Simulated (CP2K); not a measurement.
**OCS (carbonyl sulfide): PBE/def2-TZVP**

What is the vertical singlet–triplet gap of OCS (carbonyl sulfide) at PBE/def2-TZVP? 

Program for the calculation: CP2K 2026.2.

4 further runs of the same task are left out: 3 that didn't finish, 1 set aside as unsound or not needed.

**The experiment to reproduce.**

From NIST CCCBDB, for the gas: dipole moment 0.71 D.

The results are compared with them further down.

## (1) The structure to begin with

OCS: 3 atoms, total charge 0, spin state singlet. SMILES: `O=C=S`. The coordinates come from a PBE0-D4/def2-TZVP relaxation.

Bond lengths: O1–C2 1.152 Å, C2–S3 1.558 Å. Angles: O1–C2–S3 180.0°.

## (2) A single-point energy at PBE/def2-TZVP

Input file qs.inp:

```
&FORCE_EVAL
 METHOD Quickstep
 &DFT
  BASIS_SET_FILE_NAME ./def2_tzvp.basis
  POTENTIAL_FILE_NAME POTENTIAL
  CHARGE 0
  MULTIPLICITY 1
  &QS
   METHOD GAPW
   EPS_DEFAULT 1.0E-10
  &END QS
  &MGRID
   CUTOFF 280
   REL_CUTOFF 50
   NGRIDS 4
  &END MGRID
  &POISSON
   PERIODIC NONE
   POISSON_SOLVER MULTIPOLE
  &END POISSON
  &SCF
   SCF_GUESS ATOMIC
   EPS_SCF 1.0E-07
   MAX_SCF 40
   &OT ON
    MINIMIZER CG
    PRECONDITIONER FULL_SINGLE_INVERSE
   &END OT
   &OUTER_SCF
    EPS_SCF 1.0E-07
    MAX_SCF 10
   &END OUTER_SCF
  &END SCF
  &XC
   &XC_FUNCTIONAL
    &GGA_X_PBE
    &END GGA_X_PBE
    &GGA_C_PBE
    &END GGA_C_PBE
   &END XC_FUNCTIONAL
  &END XC
  &PRINT
   &MOMENTS
    PERIODIC F
    REFERENCE COM
    MAX_MOMENT 1
   &END MOMENTS
   &MO_CUBES
    NLUMO 3
    NHOMO -1
    WRITE_CUBE F
   &END MO_CUBES
   &LOWDIN ON
   &END LOWDIN
   &HIRSHFELD OFF
   &END HIRSHFELD
  &END PRINT
 &END DFT
 &SUBSYS
  &CELL
   ABC [angstrom] 8.9 8.4 8.2
   PERIODIC NONE
  &END CELL
  &COORD
   O      5.420355     4.920310     4.712690
   C      4.595105     4.307700     4.191620
   S      3.479645     3.479690     3.487310
  &END COORD
  &KIND O
   BASIS_SET def2-TZVP
   POTENTIAL ALL
   LEBEDEV_GRID 194
   RADIAL_GRID 100
  &END KIND
  &KIND C
   BASIS_SET def2-TZVP
   POTENTIAL ALL
   LEBEDEV_GRID 194
   RADIAL_GRID 100
  &END KIND
  &KIND S
   BASIS_SET def2-TZVP
   POTENTIAL ALL
   LEBEDEV_GRID 194
   RADIAL_GRID 100
  &END KIND
 &END SUBSYS
&END FORCE_EVAL

&GLOBAL
 PROJECT_NAME qs
 RUN_TYPE ENERGY
 PRINT_LEVEL MEDIUM
&END GLOBAL
```

On the command line:

```sh
$ OMP_NUM_THREADS=1 cp2k.psmp qs.inp > qs.out
```

The log of the run:

```text
CP2K| version string:                                       CP2K version 2026.2
[...]
 GLOBAL| Method name                                                        CP2K
[...]
 GLOBAL| Run type                                                         ENERGY
[...]
 DFT| Spin restricted Kohn-Sham (RKS) calculation                            RKS
 DFT| Multiplicity                                                             1
[...]
 DFT| Charge                                                                   0
[...]
 FUNCTIONAL| GGA_X_PBE:
[...]
 FUNCTIONAL| GGA_C_PBE:
[...]
 QS| Method:                                                                GAPW
[...]
 QS| Density cutoff [a.u.]:                                                140.0
[...]
 QS| Relative density cutoff [a.u.]:                                        25.0
[...]
                             - Atoms:                                          3
[...]
                             - Spherical basis functions:                     99
[...]
 Number of electrons:                                                         30
[...]
     1 OT CG       0.80E-01    0.9     1.04793751      -478.3635884960 -4.78E+02
[...]
    11 OT CG       0.12E-02    0.9     0.00000010      -511.3170230525 -5.12E-13
  *** SCF run converged in    11 steps ***
[...]
  Overlap energy of the core charge distribution:               0.00001016364311
  Self energy of the core charge distribution:               -273.96635897575982
  Core Hamiltonian energy:                                   -242.15459751555744
  Hartree energy:                                              46.34596603047543
  Exchange-correlation energy:                                 -8.82773824588226
[...]
                     Mulliken Population Analysis
 #  Atom  Element  Kind  Atomic population                           Net charge
       1     O        1          8.083312                             -0.083312
       2     C        2          5.783305                              0.216695
       3     S        3         16.133383                             -0.133383
 # Total charge                             30.000000                  0.000000
[...]
  Dipole moment [Debye]
    X= -0.4610246E+00 Y= -0.3408923E+00 Z= -0.2895900E+00  Total=      0.6423501
[...]
 HOMO - LUMO gap [eV] :    5.646936
 ENERGY| Total FORCE_EVAL ( QS ) energy [hartree]           -511.317023052463298
[...]
```

Run time: 5.2 min. Hardware: 1 thread of Arm Neoverse V1, shared host; peak memory 0.41 GiB.

## (3) The triplet

Input file job.inp:

```
&GLOBAL
   PROJECT job
   RUN_TYPE ENERGY
   PRINT_LEVEL MEDIUM
&END GLOBAL

&FORCE_EVAL
   METHOD QS
   &DFT
      BASIS_SET_FILE_NAME ./def2_tzvp.basis
      POTENTIAL_FILE_NAME POTENTIAL
      MULTIPLICITY 3
      UNRESTRICTED_KOHN_SHAM T
      &QS
         METHOD GAPW
         EPS_DEFAULT 1.0E-10
      &END QS
      &MGRID
         CUTOFF 280
         REL_CUTOFF 50
         NGRIDS 4
      &END MGRID
      &POISSON
         PERIODIC NONE
         POISSON_SOLVER MULTIPOLE
      &END POISSON
      &SCF
         SCF_GUESS ATOMIC
         EPS_SCF 1.0E-06
         MAX_SCF 40
         &OT
            MINIMIZER DIIS
            PRECONDITIONER FULL_ALL
         &END OT
         &OUTER_SCF
            EPS_SCF 1.0E-06
            MAX_SCF 10
         &END OUTER_SCF
      &END SCF
      &XC
         &XC_FUNCTIONAL
            &GGA_X_PBE
            &END GGA_X_PBE
            &GGA_C_PBE
            &END GGA_C_PBE
         &END XC_FUNCTIONAL
      &END XC
      &PRINT
         &MOMENTS
            PERIODIC F
            REFERENCE COM
            MAX_MOMENT 1
         &END MOMENTS
         &MO_CUBES
            NLUMO 1
            NHOMO -1
            WRITE_CUBE F
         &END MO_CUBES
         &LOWDIN ON
         &END LOWDIN
         &HIRSHFELD OFF
         &END HIRSHFELD
      &END PRINT
   &END DFT
   &SUBSYS
      &CELL
         ABC 8.9 8.4 8.2
         PERIODIC NONE
      &END CELL
      &COORD
         UNIT bohr
         O      1.7423086     1.2933475     1.1001041
         C      0.1828121     0.1356823     0.1154245
         S     -1.9251018    -1.4290298    -1.2155285
      &END COORD
      &TOPOLOGY
         &CENTER_COORDINATES
         &END CENTER_COORDINATES
      &END TOPOLOGY
      &KIND O
         BASIS_SET def2-TZVP
         POTENTIAL ALL
         LEBEDEV_GRID 194
         RADIAL_GRID 100
      &END KIND
      &KIND C
         BASIS_SET def2-TZVP
         POTENTIAL ALL
         LEBEDEV_GRID 194
         RADIAL_GRID 100
      &END KIND
      &KIND S
         BASIS_SET def2-TZVP
         POTENTIAL ALL
         LEBEDEV_GRID 194
         RADIAL_GRID 100
      &END KIND
   &END SUBSYS
&END FORCE_EVAL
```

On the command line:

```sh
$ OMP_NUM_THREADS=1 cp2k.psmp -i job.inp > job.out 2>&1
```

The log of the run:

```text
CP2K| version string:                                       CP2K version 2026.2
[...]
 GLOBAL| Method name                                                        CP2K
[...]
 GLOBAL| Run type                                                         ENERGY
[...]
 DFT| Spin unrestricted (spin-polarized) Kohn-Sham calculation               UKS
 DFT| Multiplicity                                                             3
[...]
 DFT| Charge                                                                   0
[...]
 FUNCTIONAL| GGA_X_PBE:
[...]
 FUNCTIONAL| GGA_C_PBE:
[...]
 QS| Method:                                                                GAPW
[...]
 QS| Density cutoff [a.u.]:                                                140.0
[...]
 QS| Relative density cutoff [a.u.]:                                        25.0
[...]
                             - Atoms:                                          3
[...]
                             - Spherical basis functions:                     99
[...]
 Number of electrons:                                                         16
[...]
     1 OT DIIS     0.15E+00    1.5     0.23370050      -476.0510900960 -4.76E+02
[...]
    11 OT DIIS     0.15E+00    1.6     0.00000095      -511.1307026586 -1.26E-06
  *** SCF run converged in    11 steps ***
[...]
  Overlap energy of the core charge distribution:               0.00001016363914
  Self energy of the core charge distribution:               -273.96635897575982
  Core Hamiltonian energy:                                   -241.82806891942164
  Hartree energy:                                              46.24434845225336
  Exchange-correlation energy:                                 -8.86447812542892
[...]
                     Mulliken Population Analysis
 #  Atom  Element  Kind  Atomic population (alpha,beta) Net charge  Spin moment
       1     O        1         4.252933     3.815084    -0.068017     0.437849
       2     C        2         3.255447     2.703335     0.041218     0.552112
       3     S        3         8.491620     7.481581     0.026799     1.010039
 # Total charge and spin       16.000000    14.000000     0.000000     2.000000
[...]
  Dipole moment [Debye]
    X= -0.1030663E+01 Y= -0.7651036E+00 Z= -0.6530660E+00  Total=      1.4401889
[...]
 HOMO - LUMO gap [eV] :    0.753166
 ENERGY| Total FORCE_EVAL ( QS ) energy [hartree]           -511.130702658565951
[...]
```

Run time: 2.5 min. Hardware: 1 thread of Arm Neoverse V1, shared host; peak memory 0.51 GiB.

## (4) Outcome

Level: PBE/def2-TZVP.

| quantity | value |
| --- | --- |
| singlet: total energy | -511.31702 Eh |
| singlet: dipole moment | 0.64 D |
| singlet: HOMO energy | -7.39 eV |
| singlet: LUMO energy | -1.74 eV |
| singlet: HOMO–LUMO gap | 5.65 eV |
| triplet: total energy | -511.13070 Eh |
| triplet: dipole moment | 1.44 D |
| triplet: HOMO energy (highest over α and β) | -2.24 eV |
| triplet: ⟨S²⟩ | 2.005 |
| vertical energy of the triplet above the singlet | 5.070 eV |

In words: At this shape the triplet lies 5.07 eV (489 kJ/mol) above the singlet. At PBE/def2-TZVP: Experiment gives 0.71 D for the dipole moment (NIST CCCBDB), so the computed value is 0.07 D (10 %) too low.
